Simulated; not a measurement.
1T (CdI2-type) SnS2, treated with r²SCAN-D4 (plane waves, PAW).

Run with plane-wave cutoff 560 eV, 12×12×6 k mesh (along the axes of the cell as run), Fermi–Dirac smearing 0.01 eV, scalar-relativistic PAW data made under PBE.

Cell (relaxed at this level):

```cif
data_S2Sn
_chemical_formula_sum 'Sn1 S2'
_space_group_name_H-M_alt 'P 1'
_space_group_IT_number 1
_cell_length_a 3.66263
_cell_length_b 3.66263
_cell_length_c 6.00727
_cell_angle_alpha 90.000
_cell_angle_beta 90.000
_cell_angle_gamma 120.000
loop_
_space_group_symop_operation_xyz
  'x, y, z'
loop_
_atom_site_label
_atom_site_type_symbol
_atom_site_fract_x
_atom_site_fract_y
_atom_site_fract_z
_atom_site_occupancy
Sn1 Sn 0.00000 0.00000 0.00000 1
S1 S 0.33333 0.66667 0.24336 1
S2 S 0.66667 0.33333 0.75664 1
```

Task: Give the computed bulk modulus B0, band gap, smallest direct gap on the k points sampled and direct gap at Γ.

Result: 
- bulk modulus B0 = 22.4 GPa
- band gap = 1.81 eV
- smallest direct gap on the k points sampled = 2.25 eV
- direct gap at Γ = 2.44 eV

Measured, for comparison: band gap 2.18 eV (temperature not stated, no zero-point or thermal correction, indirect; as tabulated in Gonzalez and Oleynik (2016), arXiv:1609.04381).

Note: the bulk modulus comes from volumes at which shape and atoms were relaxed.

Spin–orbit coupling is not included.

Static lattice: no zero-point or thermal effects.

The result took roughly 6 core-minutes.

The program is a first-principles code.
